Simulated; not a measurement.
## Data sheet: EuO (DFT)

EuO:
```
EuO
1.0
    0.00000     2.48412     2.48412
    2.48412     0.00000     2.48412
    2.48412     2.48412     0.00000
Eu O
1 1
Direct
  0.00000   0.00000   0.00000
  0.50000   0.50000   0.50000
```
The run started spin-polarised and ended ferromagnetic.

Space group Fm-3m (No. 225), rock salt; conventional cell a = b = c = 4.9682 Å, α = β = γ = 90.00°.

Method: PBEsol in a plane-wave PAW code. Geometry: relaxed at this level of theory. Other levels are named where they apply.

Cell and energy:

- Volume per atom: 15.33 Å³
- Density: 9.10 g/cm³
- Formation energy from the elements (no fitted shifts): -2.90 eV/atom

Electronic structure:

* **Electronic character**: metallic (no gap)
* **Density of states at the Fermi level**: 0.76 states/eV per atom (mean over ±0.08 eV)

Magnetism:

Magnetic order: ferromagnetic
Net moment: 3.46 μB per atom

Mechanics:

* **Bulk modulus (Birch–Murnaghan fit)**: 111 GPa
* **Pressure derivative B′**: 4.6
* **Mechanical stability**: stable (all eigenvalues of C positive)
* **Hill bulk and shear moduli**: 112 and 72.3 GPa
* **Young's modulus**: 178 GPa
* **Poisson's ratio**: 0.23
* **Debye temperature from the elastic constants**: 374 K

Measured values beside these (the calculation is for a static lattice, so differences also hold thermal and zero-point effects unless the basis says static lattice):

| quantity | measured | PBEsol | basis and source |
|---|---|---|---|
| gap (eV) | 1.12 | 0.00 (no spin–orbit coupling) | compiled measured gap; kind and temperature not stated; temperature not stated; sources disagree; as given in Manish Kothakonda, Aaron D. Kaplan, Eric B. Isaacs et al., ACS Materials Au (2022), arXiv:2208.02841 |
| a (Å) | 5.127 | 4.968 | 0 K or low temperature; 10 K; as given in arXiv:1203.6771 |
| B₀ (GPa) | 118 | 111 | room temperature; sources disagree; as given in arXiv:1003.2039 |
| ΔH_f (eV/atom) | -3.06 | -2.90 | room temperature; 298 K; as given in Amanda Wang, Ryan Kingsbury, Matthew McDermott et al., Scientific Reports (2021), doi:10.1038/s41598-021-94550-5 |

The cell was relaxed with PBEsol under the symmetry of its start. Spin order of the final state: ferromagnetic, chosen from 4 collinear starts compared on coarse meshes (ties went to the first, and starts can fall back to one state), not a proven ground state. Textbook magnetic order: ferromagnetic. Caveat: open 4f shells can settle in a state that is not the lowest. No Hubbard U is applied. As this level gives no gap, shear constants depend on the k-mesh and smearing (Fermi–Dirac, 0.1 eV here). The references are the lowest solids computed at this level, not always the standard phases (solids in place of the gases). Spin–orbit coupling is left out wherever it is not named.

Potentials: the later of the program's two PAW sets.
